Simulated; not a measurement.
# AlH₄+ (triplet): from Hartree-Fock to the top rungs at distance Al1–H5 = 5.649 Å, cc-pVDZ

How much of the correlation energy of AlH₄+ (triplet) does each wave-function method recover here?

Computed with an electronic-structure code, Gaussian basis. Level: cc-pVDZ, core rule «outside noble gas», up to 5 orbitals frozen.

To be run: UHF; CCSD(T) on ROHF; CCSD(T) on UHF; BCCD(T) on ROHF; CISD; CCSDT(Q) on ROHF; CCSDT(Q) on UHF; CASSCF and MRCISD+Q, 4 electrons in 4 orbitals; CASSCF and NEVPT2, 4 electrons in 4 orbitals; Full CI.

21 further runs of the same task are left out: 12 for a known fault of the program, 8 that didn't finish, 1 set aside as unsound or not needed.

## Step 1: The geometry

The geometry derives from a PBE0/def2-TZVP stationary point (not a proven minimum). One bond is set to the value named and the two fragments are kept rigid.

5 atoms, charge 1, spin multiplicity 3.

Atoms are counted from 1 here; the program's logs count them from 0.

Bond lengths: Al1–H2 1.663 Å, Al1–H3 1.663 Å, Al1–H4 1.663 Å. Angles: H2–Al1–H3 135.7°, H2–Al1–H4 64.5°, H3–Al1–H4 135.7°.

In the tables R marks a restricted open-shell determinant and U an unrestricted one; 'pair' is the active space of 4 electrons in 4 orbitals; energies count from the table's Hartree-Fock row.

## Step 2: UHF

in.yaml

```yaml
crystal:
  periodic: [false, false, false]
  atoms:
    - {symbol: Al, position_ang: [-0.049345, 0.109529, 0.048448]}
    - {symbol: H, position_ang: [0.571836, 1.519958, 0.674364]}
    - {symbol: H, position_ang: [-0.674298, -1.297887, 0.677382]}
    - {symbol: H, position_ang: [-0.679239, 1.513050, -0.584251]}
    - {symbol: H, position_ang: [2.102611, -4.667098, -2.064399]}
basis:
  gaussian: {orbitals: cc-pVDZ}
total_charge: 1
magnetization: {spin_polarized: true, initial_magnetization: 2}
hamiltonian: {xc: hf}
output: {orbitals: {seedname: orbitals}}
```

The run is started by

```sh
dft run in.yaml --threads 1 --pin off --events-out ev --progress --plain --max-ram 2393MiB
```

The program printed:

```text
Functional definition: HF
  name "HF"
  cite "Fock, Z. Phys. 61, 126 (1930) doi:10.1007/BF01340294"
  parent pbe
  exchange = exact_x
  correlation = 0
351 factors; integrals over basis functions are off by at most 1.2e-3 eV
mean field evaluation 1: about -6632.3527 eV, gradient 7.1e0 eV
mean field evaluation 2: about -6632.3539 eV, gradient 7.1e0 eV
mean field evaluation 4: about -6633.0327 eV, gradient 6.6e-1 eV
mean field evaluation 8: about -6633.0487 eV, gradient 4.4e-3 eV
mean field -6633.04865707 eV, -243.7600421053 hartree, gradient 1.2e-5 eV, S^2 2.039646; 0 other end points of the search recorded, 0 dependent functions left out
reference -6633.04865707 eV, -243.7600421053 hartree; 9, 7 occupied and 29, 31 virtual orbitals, 351 factors
Total energy: -6633.04865707 eV, -243.7600421053 hartree
```

Run time: 0.18 s. Hardware: 1 thread of Arm Neoverse V1, shared host.

From the report: ⟨S²⟩ of the determinant 2.040 (pure triplet: 2.00).

## Step 3: CCSD(T) on ROHF

Edit in.yaml of step 2 so:

```diff
@@ -11,4 +11,3 @@
 total_charge: 1
-magnetization: {spin_polarized: true, initial_magnetization: 2}
-hamiltonian: {xc: hf}
-output: {orbitals: {seedname: orbitals}}
+magnetization: {spin_polarized: false, initial_magnetization: 2}
+correlation: {method: ccsd_t, electrons: outside_noble_gas}
```

Same command.

The program printed, cut to the lines that bear on the results:

```text
Functional definition: HF
  name "HF"
  cite "Fock, Z. Phys. 61, 126 (1930) doi:10.1007/BF01340294"
  parent pbe
[...]
351 factors; integrals over basis functions are off by at most 1.2e-3 eV
[...]
mean field -6632.83336678 eV, -243.7521303333 hartree, gradient 2.6e-6 eV, S^2 2.000000; 3 other end points of the search recorded, 0 dependent functions left out
[...]
determinant -6632.83336678 eV, -243.7521303333 hartree, with singles and doubles -6635.26404268 eV, -243.8414560249 hartree
determinant -6629.38515066 eV, -243.6254107280 hartree, with singles and doubles -6632.03859863 eV, -243.7229231424 hartree
5 core orbitals not correlated: weight in the atoms' cores, before any rotation towards them, 1.000 or more for the frozen orbitals, at most 0.000 for the correlated occupied ones
reference -6632.83336678 eV, -243.7521303333 hartree; 4, 2 occupied and 29, 31 virtual orbitals, 351 factors
second order -1.67951745 eV of doubles, -0.10985905 eV of singles
cycle   1  -2.38727467 eV  change   -8.8e-2 eV  update   1.9e-2
[...]
cycle  10  -2.39747505 eV  change   -1.3e-6 eV  update   3.3e-6
perturbative correction -0.03768362 eV, -0.0013848473 hartree
Total energy: -6635.26852545 eV, -243.8416207638 hartree
```

It took 0.69 s on 1 thread of Arm Neoverse V1, shared host.

From the report: correlation -2.4352 eV; T1 0.026; largest double amplitude 0.06.

## Step 4: CCSD(T) on UHF

Edit in.yaml of step 3 so:

```diff
@@ -11,3 +11,3 @@
 total_charge: 1
-magnetization: {spin_polarized: false, initial_magnetization: 2}
+magnetization: {spin_polarized: true, initial_magnetization: 2}
 correlation: {method: ccsd_t, electrons: outside_noble_gas}
```

Launched as before.

The program printed, cut to the lines that bear on the results:

```text
Functional definition: HF
  name "HF"
  cite "Fock, Z. Phys. 61, 126 (1930) doi:10.1007/BF01340294"
  parent pbe
[...]
351 factors; integrals over basis functions are off by at most 1.2e-3 eV
[...]
mean field -6633.04865707 eV, -243.7600421053 hartree, gradient 3.1e-6 eV, S^2 2.039646; 1 other end points of the search recorded, 0 dependent functions left out
determinant -6633.04865707 eV, -243.7600421053 hartree, with singles and doubles -6635.25790951 eV, -243.8412306351 hartree
determinant -6629.61319890 eV, -243.6337913462 hartree, with singles and doubles -6632.07680487 eV, -243.7243271958 hartree
5 core orbitals not correlated: weight in the atoms' cores, before any rotation towards them, 1.000 or more for the frozen orbitals, at most 0.000 for the correlated occupied ones
reference -6633.04865707 eV, -243.7600421053 hartree; 4, 2 occupied and 29, 31 virtual orbitals, 351 factors
second order -1.56729443 eV of doubles, -0.00000000 eV of singles
cycle   1  -2.17332678 eV  change   -9.4e-2 eV  update   2.0e-2
[...]
cycle  10  -2.18674582 eV  change   -4.1e-6 eV  update   4.8e-6
perturbative correction -0.03332774 eV, -0.0012247718 hartree
Total energy: -6635.26873062 eV, -243.8416283037 hartree
```

Run time: 0.69 s. Hardware: 1 thread of Arm Neoverse V1, shared host.

From the report: ⟨S²⟩ of the determinant 2.040 (pure triplet: 2.00); correlation -2.2201 eV; T1 0.021; largest double amplitude 0.06.

## Step 5: BCCD(T) on ROHF

Edit in.yaml of step 4 so:

```diff
@@ -11,3 +11,3 @@
 total_charge: 1
-magnetization: {spin_polarized: true, initial_magnetization: 2}
-correlation: {method: ccsd_t, electrons: outside_noble_gas}
+magnetization: {spin_polarized: false, initial_magnetization: 2}
+correlation: {method: bccd_t, electrons: outside_noble_gas}
```

Same command.

The program printed, cut to the lines that bear on the results:

```text
Functional definition: HF
  name "HF"
  cite "Fock, Z. Phys. 61, 126 (1930) doi:10.1007/BF01340294"
  parent pbe
[...]
351 factors; integrals over basis functions are off by at most 1.2e-3 eV
[...]
mean field -6632.83336678 eV, -243.7521303333 hartree, gradient 2.6e-6 eV, S^2 2.000000; 3 other end points of the search recorded, 0 dependent functions left out
[...]
determinant -6632.83336678 eV, -243.7521303333 hartree, with singles and doubles -6635.26404268 eV, -243.8414560249 hartree
determinant -6629.38515066 eV, -243.6254107280 hartree, with singles and doubles -6632.03859863 eV, -243.7229231424 hartree
5 core orbitals not correlated: weight in the atoms' cores, before any rotation towards them, 1.000 or more for the frozen orbitals, at most 0.000 for the correlated occupied ones
reference -6632.83336678 eV, -243.7521303333 hartree; 4, 2 occupied and 29, 31 virtual orbitals, 351 factors
second order -1.67951745 eV of doubles, -0.10985905 eV of singles
cycle   1  -2.39461293 eV  change   -9.6e-2 eV  update   1.9e-2
[...]
cycle   9  -2.39918513 eV  change    3.5e-7 eV  update   4.8e-6
perturbative correction -0.03626471 eV, -0.0013327034 hartree
Total energy: -6635.26881662 eV, -243.8416314640 hartree
```

Run time: 0.87 s. Hardware: 1 thread of Arm Neoverse V1, shared host.

From the report: correlation -2.4354 eV; largest double amplitude 0.06.

## Step 6: CISD

Edit in.yaml of step 5 so:

```diff
@@ -12,2 +12,2 @@
 magnetization: {spin_polarized: false, initial_magnetization: 2}
-correlation: {method: bccd_t, electrons: outside_noble_gas}
+correlation: {active_space: {ras: {orbitals: [2, 2, 29], electrons: 6, max_holes: 2, max_particles: 2}, fixed_orbitals: true}}
```

Launched as before.

The program printed:

```text
Functional definition: HF
  name "HF"
  cite "Fock, Z. Phys. 61, 126 (1930) doi:10.1007/BF01340294"
  parent pbe
  exchange = exact_x
  correlation = 0
351 factors; integrals over basis functions are off by at most 1.2e-3 eV
mean field evaluation 1: about -6632.2102 eV, gradient 8.3e0 eV
mean field evaluation 2: about -6632.2114 eV, gradient 8.3e0 eV
mean field evaluation 4: about -6632.3408 eV, gradient 3.7e0 eV
mean field evaluation 8: about -6632.8334 eV, gradient 5.0e-3 eV
mean field evaluation 16: about -6630.7716 eV, gradient 9.9e0 eV
mean field -6632.83336678 eV, -243.7521303333 hartree, gradient 2.6e-6 eV, S^2 2.000000; 2 other end points of the search recorded, 0 dependent functions left out
reference -6632.83336678 eV, -243.7521303333 hartree; 9, 7 occupied and 29, 31 virtual orbitals, 351 factors
state -6635.16849505 eV, -243.8379447142 hartree
Total energy: -6635.16849505 eV, -243.8379447142 hartree
```

Wall time 0.6 s (1 thread of Arm Neoverse V1, shared host).

From the report: 17,032 determinants.

## Step 7: CCSDT(Q) on ROHF

Edit in.yaml of step 6 so:

```diff
@@ -12,2 +12,2 @@
 magnetization: {spin_polarized: false, initial_magnetization: 2}
-correlation: {active_space: {ras: {orbitals: [2, 2, 29], electrons: 6, max_holes: 2, max_particles: 2}, fixed_orbitals: true}}
+correlation: {method: ccsdt_q, electrons: outside_noble_gas}
```

Same command.

The program printed, cut to the lines that bear on the results:

```text
Functional definition: HF
  name "HF"
  cite "Fock, Z. Phys. 61, 126 (1930) doi:10.1007/BF01340294"
  parent pbe
[...]
672 factors; integrals over basis functions are off by at most 2.4e-7 eV
[...]
mean field -6632.83340014 eV, -243.7521315592 hartree, gradient 2.6e-6 eV, S^2 2.000000; 3 other end points of the search recorded, 0 dependent functions left out
[...]
determinant -6632.83340014 eV, -243.7521315592 hartree, with singles and doubles -6635.26408698 eV, -243.8414576528 hartree
determinant -6629.38518766 eV, -243.6254120878 hartree, with singles and doubles -6632.03865308 eV, -243.7229251436 hartree
5 core orbitals not correlated: weight in the atoms' cores, before any rotation towards them, 1.000 or more for the frozen orbitals, at most 0.000 for the correlated occupied ones
reference -6632.83340014 eV, -243.7521315592 hartree; 4, 2 occupied and 29, 31 virtual orbitals, 672 factors
second order -1.67955386 eV of doubles, -0.10985930 eV of singles
cycle   1  -2.19735004 eV  change   -4.0e-1 eV  update   5.8e-2
[...]
cycle  15  -2.45092534 eV  change   -5.8e-7 eV  update   6.5e-7
perturbative correction -0.00072442 eV, -0.0000266218 hartree
Total energy: -6635.28504990 eV, -243.8422280261 hartree
```

It took 6 s on 1 thread of Arm Neoverse V1, shared host.

From the report: correlation -2.4516 eV; T1 0.026; largest double amplitude 0.06.

## Step 8: CCSDT(Q) on UHF

Edit in.yaml of step 7 so:

```diff
@@ -11,3 +11,3 @@
 total_charge: 1
-magnetization: {spin_polarized: false, initial_magnetization: 2}
+magnetization: {spin_polarized: true, initial_magnetization: 2}
 correlation: {method: ccsdt_q, electrons: outside_noble_gas}
```

Launched as before.

The program printed, cut to the lines that bear on the results:

```text
Functional definition: HF
  name "HF"
  cite "Fock, Z. Phys. 61, 126 (1930) doi:10.1007/BF01340294"
  parent pbe
[...]
672 factors; integrals over basis functions are off by at most 2.4e-7 eV
[...]
mean field -6633.04869111 eV, -243.7600433565 hartree, gradient 3.2e-6 eV, S^2 2.039647; 1 other end points of the search recorded, 0 dependent functions left out
determinant -6633.04869111 eV, -243.7600433565 hartree, with singles and doubles -6635.25795456 eV, -243.8412322907 hartree
determinant -6629.61323844 eV, -243.6337927995 hartree, with singles and doubles -6632.07686105 eV, -243.7243292605 hartree
5 core orbitals not correlated: weight in the atoms' cores, before any rotation towards them, 1.000 or more for the frozen orbitals, at most 0.000 for the correlated occupied ones
reference -6633.04869111 eV, -243.7600433565 hartree; 4, 2 occupied and 29, 31 virtual orbitals, 672 factors
second order -1.56732974 eV of doubles, -0.00000000 eV of singles
cycle   1  -1.95479608 eV  change   -3.9e-1 eV  update   5.8e-2
[...]
cycle  16  -2.23567698 eV  change   -4.4e-7 eV  update   4.0e-7
perturbative correction -0.00076952 eV, -0.0000282794 hartree
Total energy: -6635.28513761 eV, -243.8422312494 hartree
```

Run time: 6 s. Hardware: 1 thread of Arm Neoverse V1, shared host.

From the report: ⟨S²⟩ of the determinant 2.040 (pure triplet: 2.00); correlation -2.2364 eV; T1 0.021; largest double amplitude 0.06.

## Step 9: CASSCF and MRCISD+Q, 4 electrons in 4 orbitals

Edit in.yaml of step 8 so:

```diff
@@ -11,3 +11,3 @@
 total_charge: 1
-magnetization: {spin_polarized: true, initial_magnetization: 2}
-correlation: {method: ccsdt_q, electrons: outside_noble_gas}
+magnetization: {spin_polarized: false, initial_magnetization: 2}
+correlation: {method: fic_mrcisd_q, electrons: outside_noble_gas, active_space: {window: {electrons: 4, orbitals: 4}}}
```

Launched as before.

The program printed, cut to the lines that bear on the results:

```text
Functional definition: HF
  name "HF"
  cite "Fock, Z. Phys. 61, 126 (1930) doi:10.1007/BF01340294"
  parent pbe
[...]
351 factors; integrals over basis functions are off by at most 1.2e-3 eV
[...]
mean field -6632.83336678 eV, -243.7521303333 hartree, gradient 2.6e-6 eV, S^2 2.000000; 2 other end points of the search recorded, 0 dependent functions left out
reference -6632.83336678 eV, -243.7521303333 hartree; 9, 7 occupied and 29, 31 virtual orbitals, 351 factors
state -6633.34508857 eV, -243.7709357622 hartree
contracted CI cycle   1: correlation 0.00000000 eV, 0.0000000000 hartree, residual 9.47e0 eV
contracted CI cycle   2: correlation -1.76888081 eV, -0.0650051708 hartree, residual 1.97e0 eV
contracted CI cycle   3: correlation -1.85493567 eV, -0.0681676287 hartree, residual 5.88e-1 eV
contracted CI cycle   4: correlation -1.86401100 eV, -0.0685011409 hartree, residual 2.27e-1 eV
contracted CI cycle   5: correlation -1.86544665 eV, -0.0685539000 hartree, residual 9.27e-2 eV
contracted CI cycle   6: correlation -1.86569325 eV, -0.0685629624 hartree, residual 4.07e-2 eV
contracted CI cycle   7: correlation -1.86573169 eV, -0.0685643751 hartree, residual 1.39e-2 eV
contracted CI cycle   8: correlation -1.86573670 eV, -0.0685645590 hartree, residual 6.42e-3 eV
contracted CI cycle   9: correlation -1.86573772 eV, -0.0685645965 hartree, residual 2.43e-3 eV
contracted CI cycle  10: correlation -1.86573787 eV, -0.0685646020 hartree, residual 9.13e-4 eV
state -6633.34508857 eV, -243.7709357622 hartree; corrected -6635.31189939 eV, -243.8432147267 hartree
Total energy: -6635.31189939 eV, -243.8432147267 hartree
```

Run time: 0.63 s. Hardware: 1 thread of Arm Neoverse V1, shared host.

From the report: 18 determinants; active occupations 1.96, 1.00, 1.00, 0.04.

## Step 10: CASSCF and NEVPT2, 4 electrons in 4 orbitals

Edit in.yaml of step 9 so:

```diff
@@ -12,2 +12,2 @@
 magnetization: {spin_polarized: false, initial_magnetization: 2}
-correlation: {method: fic_mrcisd_q, electrons: outside_noble_gas, active_space: {window: {electrons: 4, orbitals: 4}}}
+correlation: {method: sc_nevpt2, electrons: outside_noble_gas, active_space: {window: {electrons: 4, orbitals: 4}}}
```

Launched as before.

The program printed:

```text
Functional definition: HF
  name "HF"
  cite "Fock, Z. Phys. 61, 126 (1930) doi:10.1007/BF01340294"
  parent pbe
  exchange = exact_x
  correlation = 0
351 factors; integrals over basis functions are off by at most 1.2e-3 eV
mean field evaluation 1: about -6632.2102 eV, gradient 8.3e0 eV
mean field evaluation 2: about -6632.2114 eV, gradient 8.3e0 eV
mean field evaluation 4: about -6632.3408 eV, gradient 3.7e0 eV
mean field evaluation 8: about -6632.8334 eV, gradient 5.0e-3 eV
mean field evaluation 16: about -6630.7716 eV, gradient 9.9e0 eV
mean field -6632.83336678 eV, -243.7521303333 hartree, gradient 2.6e-6 eV, S^2 2.000000; 2 other end points of the search recorded, 0 dependent functions left out
reference -6632.83336678 eV, -243.7521303333 hartree; 9, 7 occupied and 29, 31 virtual orbitals, 351 factors
state -6633.34508857 eV, -243.7709357622 hartree
state -6633.34508857 eV, -243.7709357622 hartree; corrected -6634.73988319 eV, -243.8221935192 hartree
Total energy: -6634.73988319 eV, -243.8221935192 hartree
```

Run time: 0.36 s. Hardware: 1 thread of Arm Neoverse V1, shared host.

From the report: 18 determinants; active occupations 1.96, 1.00, 1.00, 0.04.

## Step 11: Full CI

Edit in.yaml of step 10 so:

```diff
@@ -12,2 +12,2 @@
 magnetization: {spin_polarized: false, initial_magnetization: 2}
-correlation: {method: sc_nevpt2, electrons: outside_noble_gas, active_space: {window: {electrons: 4, orbitals: 4}}}
+correlation: {method: fci, electrons: outside_noble_gas}
```

Launched as before.

The program printed:

```text
Functional definition: HF
  name "HF"
  cite "Fock, Z. Phys. 61, 126 (1930) doi:10.1007/BF01340294"
  parent pbe
  exchange = exact_x
  correlation = 0
672 factors; integrals over basis functions are off by at most 2.4e-7 eV
mean field evaluation 1: about -6632.2100 eV, gradient 8.3e0 eV
mean field evaluation 2: about -6632.2114 eV, gradient 8.3e0 eV
mean field evaluation 4: about -6632.3409 eV, gradient 3.7e0 eV
mean field evaluation 8: about -6632.8334 eV, gradient 5.0e-3 eV
mean field evaluation 16: about -6630.7907 eV, gradient 9.9e0 eV
mean field -6632.83340014 eV, -243.7521315592 hartree, gradient 2.6e-6 eV, S^2 2.000000; 2 other end points of the search recorded, 0 dependent functions left out
5 core orbitals not correlated: weight in the atoms' cores, before any rotation towards them, 1.000 or more for the frozen orbitals, at most 0.000 for the correlated occupied ones
reference -6632.83340014 eV, -243.7521315592 hartree; 4, 2 occupied and 29, 31 virtual orbitals, 672 factors
state -6635.28529767 eV, -243.8422371314 hartree
Total energy: -6635.28529767 eV, -243.8422371314 hartree
```

Wall time 1.7 min (1 thread of Arm Neoverse V1, shared host); peak memory 1.4 GiB.

From the report: 14,883,000 determinants, symmetry A''.

## Step 12: Natural occupations

Natural occupations of the FCI state about the gap (report; correlated orbitals 1 to 10): 1.949, 1.926, 1.000, 0.996, 0.049, 0.018, 0.017, 0.010, 0.006, 0.006. The count of effectively unpaired electrons, Σ n²(2 − n)², is 2.04; a single determinant of this spin has 2.

## Step 13: All levels against the top one

The yardstick is full CI for this spin, exact in this basis with these frozen cores. Rows without a time come out of other runs: HF, MP2 and CCSD of CCSD(T), CCSDT of CCSDT(Q), CASSCF and MRCISD of the multireference runs.

Differences are taken before rounding.

```
       method  energy from the lowest RHF (kJ/mol)  from FCI (kJ/mol)     time
          RHF                                  0.0             +236.6         
          UHF                                -20.8             +215.8         
         RMP2                               -172.6              +63.9         
         UMP2                               -172.0              +64.6         
         CISD                               -225.3              +11.3    0.6 s
        RCCSD                               -231.3               +5.3         
        UCCSD                               -231.8               +4.8         
     RCCSD(T)                               -235.0               +1.6   0.69 s
     UCCSD(T)                               -235.0               +1.6   0.69 s
      BCCD(T)                               -235.0               +1.6   0.87 s
       RCCSDT                               -236.5               +0.1         
       UCCSDT                               -236.5               +0.1         
    RCCSDT(Q)                               -236.6                0.0      6 s
    UCCSDT(Q)                               -236.6                0.0      6 s
  CASSCF pair                                -49.4             +187.2         
  NEVPT2 pair                               -184.0              +52.6   0.36 s
  MRCISD pair                               -229.4               +7.2         
MRCISD+Q pair                               -239.1               -2.6   0.63 s
          FCI                               -236.6                  0  1.7 min
```

Among the levels timed on like hardware and quicker than the yardstick, those that no quicker one beats, quickest first: NEVPT2 pair (0.36 s, +52.6 kJ/mol); CISD (0.6 s, +11.3 kJ/mol); MRCISD+Q pair (0.63 s, -2.6 kJ/mol); UCCSD(T) (0.69 s, +1.6 kJ/mol); BCCD(T) (0.87 s, +1.6 kJ/mol); UCCSDT(Q) (6 s, 0.0 kJ/mol). Runs this short are mostly start-up, so their order is noise.

## Step 14: Results

| quantity | value |
| --- | --- |
| FCI below the RHF energy | -2.4519 eV |
| RMP2 from FCI | +63.9 kJ/mol |
| UMP2 from FCI | +64.6 kJ/mol |
| RCCSD from FCI | +5.3 kJ/mol |
| RCCSD(T) from FCI | +1.6 kJ/mol |
| UCCSD(T) from FCI | +1.6 kJ/mol |
| RCCSDT(Q) from FCI | 0.0 kJ/mol |
| UCCSDT(Q) from FCI | 0.0 kJ/mol |
| NEVPT2 pair from FCI | +52.6 kJ/mol |
| MRCISD+Q pair from FCI | -2.6 kJ/mol |
| levels within 1 kcal/mol (43 meV) | RCCSD(T), UCCSD(T), BCCD(T), RCCSDT, UCCSDT, RCCSDT(Q), UCCSDT(Q), MRCISD+Q pair |
| T1 diagnostic | 0.026 |
| effectively unpaired electrons | 2.04 |

In words: RCCSD(T) misses by +1.6 kJ/mol, 0.7 % of the correlation energy. MRCISD+Q pair falls below full CI: the +Q correction isn't variational, and the cores differ from full CI's. One determinant dominates. Of the multireference levels listed MRCISD+Q pair comes nearest in total energy (-2.6 kJ/mol), which doesn't show that its space is the better one. These misses are within one basis, not against nature; the frozen cores of restricted and unrestricted runs differ, which can shift their rows.
